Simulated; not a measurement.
With PBE in a plane-wave PAW code, AlN in the zinc blende structure (F-43m) relaxes to a = 4.403 Å. N has 4 nearest neighbours from 1.91 Å (tetrahedral); Al has 4 nearest neighbours from 1.91 Å (tetrahedral). Against the elements it lies at -1.34 eV/atom, with no fitted shifts.

The Kohn–Sham gap is 3.31 eV (indirect). The valence maximum lies at Γ and the conduction minimum at X (3 equivalent valleys). The screened hybrid HSE06 puts the gap at 4.53 eV. The electron mass is 0.33, 0.33, 0.53 mₑ (principal values).

The bulk modulus is 1920 kbar. The relaxed-ion elastic constants in GPa are C11 = 281, C12 = 149, C44 = 178. The elastic constants imply a Debye temperature near 919 K. Perturbation theory gives ε∞ = 4.62. Letting the ions move raises it to ε0 = 8.66. Born charges are N -2.55, Al +2.55 e. The phonon dispersion is stable (no imaginary branch). Without the LO–TO term the highest mode at Γ lies at 635 cm^-1. Bader charges are N -2.42, Al +2.42 e.

Measured, for comparison: gap (eV) 5.34 [temperature not stated; as given in Daiki Deguchi, Kazunori Sato, Hiori Kino et al., Japanese Journal of Applied Physics (2016), arXiv:1512.06930] against 3.31; HSE06 4.53. The calculation is for a static lattice.

The cell was relaxed with PBE under the symmetry of its start. The references are the lowest solids computed at this level, not always the standard phases (solids in place of the gases).

Potentials: the later of the program's two PAW sets.
